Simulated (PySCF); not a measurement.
# CF3CH2NH2: NMR shifts and spin-spin couplings

Aim: predict the NMR shifts and spin-spin couplings of CF3CH2NH2 (`NCC(F)(F)F`).

Computed with PySCF 2.14.0, with density-fitted response routines of our own, on a single molecule in the gas phase. Atoms are numbered from 0 throughout.

## (1) Starting geometry

10 atoms, charge 0, multiplicity 1; geometry from: GFN2-xTB.

Bonds of the start (Å): N0–C1 1.45, C1–C2 1.52, C2–F3 1.34, C2–F4 1.34, C2–F5 1.33, N0–H6 1.01, N0–H7 1.01, C1–H8 1.10, C1–H9 1.09.

## (2) Nuclear shieldings: PBE0/pcSseg-1

Job settings and geometry (Å):

```
{"job": {"kind": "nmr", "xc": "PBE0", "basis": "pcSseg-1"}, "charge": 0, "multiplicity": 1}
N     -1.394416    -0.021205     0.100858
C     -0.086674     0.592362     0.062650
C      0.976737    -0.498301     0.069522
F      0.861218    -1.313775    -0.990696
F      2.212552     0.025431     0.011277
F      0.935695    -1.269055     1.157132
H     -2.121871     0.681079     0.135830
H     -1.547535    -0.607416    -0.712213
H      0.118493     1.221431    -0.821434
H      0.054682     1.194104     0.964546
```

Level: GIAO PBE0/pcSseg-1 NMR shielding, non-relativistic, gas phase.

**Question.** This job is followed by: B3LYP/pcJ-1 indirect spin-spin coupling, non-relativistic, gas phase. What will the session give for the following? 13C shifts against TMS (PBE0/pcSseg-1); 1H shifts against TMS (PBE0/pcSseg-1, means over atoms taken as alike); 15N shifts against NH3 (PBE0/pcSseg-1); 19F shifts against CFCl3 (PBE0/pcSseg-1, means over atoms taken as alike); largest coupling of the table (B3LYP/pcJ-1).

The runs gave:

```
                                                                 quantity                     value
                                   13C shifts against TMS (PBE0/pcSseg-1)           134.6, 50.7 ppm
   1H shifts against TMS (PBE0/pcSseg-1, means over atoms taken as alike)            3.52, 0.67 ppm
                                   15N shifts against NH3 (PBE0/pcSseg-1)                  22.3 ppm
19F shifts against CFCl3 (PBE0/pcSseg-1, means over atoms taken as alike)                 -91.7 ppm
                                 measured, and computed on the same scale     F3 δ -76.2, -91.7 ppm
                              largest coupling of the table (B3LYP/pcJ-1)  1J(C,F) C2–F3, -345.4 Hz
```

**Reading.** The most deshielded hydrogen is H8, H9 (mean) (hydrogen on an sp3 CH2 bonded to N), at 3.52 ppm: its carbon carries N, hence the downfield position. At PBE0/pcSseg-1: Shielding is most anisotropic at F3, F4, F5 (span 172 ppm, paramagnetic term -210 ppm). The one measured 19F shift is missed by -15.5 ppm (computed less measured, unscaled). Vibration, temperature and solvent are missing from the calculation, and it holds one conformer, so part of the miss against the measured shifts is not the functional's. Of the pairs tabulated at B3LYP/pcJ-1, C2–F3 (mean over like pairs) couples most strongly (-345.4 Hz; Fermi contact -320.4 Hz). Density functionals describe couplings to fluorine poorly, F–F couplings above all, so those rows are rough.

**Sources of the measured values.**

From G. Saielli, R. Bini, A. Bagno, Computational 19F NMR. 2. Organic compounds, RSC Adv. 2014, ESI (exp. from Berger-Braun-Kalinowski 1994 and Everett 1995): 19F shift of F3, F4, F5 against CFCl3 (phase not stated) -76.2 ppm.

Wall time of the runs with 10 atoms in the input: PBE0/pcSseg-1 NMR shielding, 7.5 s; B3LYP/pcJ-1 indirect spin-spin coupling, 24 s. They ran on one thread (processor not recorded). This isn't a like-for-like benchmark.
